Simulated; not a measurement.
Au (fcc (Cu type)): measured values beside static-lattice DFT from the program (plane waves, PAW), each functional on its own relaxed cell.

Basis and source of the measured values:
- a, V: static lattice; 0 K; static lattice: zero-point anharmonic expansion removed; as given in Daniel Mejia-Rodriguez, S. B. Trickey, Physical review. B. (2018), arXiv:1807.09216
- B₀: static lattice; 0 K; 0 K value with the zero-point phonon effect removed; as given in Daniel Mejia-Rodriguez, S. B. Trickey, Physical review. B. (2018), arXiv:1807.09216
- C11, C12, C44: 0 K or low temperature; 0 K; extrapolated to 0 K; zero-point effects included; as given in Cristiano Malica, Andrea Dal Corso, Journal of Physics Condensed Matter (2021), arXiv:2109.00459

| quantity | measured | LDA | PBE | PBE+D3(BJ) | PBEsol | r²SCAN | r²SCAN+D4 |
|---|---|---|---|---|---|---|---|
| a (Å) | 4.062 | 4.046 | 4.157 | 4.102 | 4.082 | 4.124 | ___ |
| V (Å³/atom) | 16.76 | 16.56 | 17.96 | 17.25 | 17.00 | 17.53 | ___ |
| B₀ (GPa) | 182 | 193 | 139 | 162 | 174 | 153 | ___ |
| C11 (GPa) | 202 | 214 | 154 | 182 | 194 | 168 | ___ |
| C12 (GPa) | 170 | 186 | 133 | 154 | 167 | 147 | ___ |
| C44 (GPa) | 45.4 | 37.6 | 25.0 | 36.6 | 35.8 | 25.1 | ___ |

**Question.** What belongs in the gaps?

**Answer.** 
- a (Å), r²SCAN+D4: 4.109
- V (Å³/atom), r²SCAN+D4: 17.34
- B₀ (GPa), r²SCAN+D4: 161
- C11 (GPa), r²SCAN+D4: 177
- C12 (GPa), r²SCAN+D4: 154
- C44 (GPa), r²SCAN+D4: 28.6

Errors where the measurement is reduced to the static lattice: a: LDA -0.4 %, PBE 2.3 %, PBE+D3(BJ) 1.0 %, PBEsol 0.5 %, r²SCAN 1.5 %, r²SCAN+D4 1.1 %; V: LDA -1.2 %, PBE 7.2 %, PBE+D3(BJ) 3.0 %, PBEsol 1.5 %, r²SCAN 4.6 %, r²SCAN+D4 3.5 %; B₀: LDA 6.3 %, PBE -23.4 %, PBE+D3(BJ) -10.9 %, PBEsol -4.4 %, r²SCAN -15.9 %, r²SCAN+D4 -11.6 %.

Where the basis is not the static lattice, differences also hold thermal and zero-point effects, which the calculations leave out.

All cells were relaxed under the symmetry of their starts (and spin orders); stability against distortions was not tested throughout. Scalar-relativistic: spin–orbit coupling is off unless named, which matters more the heavier the elements.

Potentials: the later of the program's two PAW sets.

The program is a plane-wave DFT code.
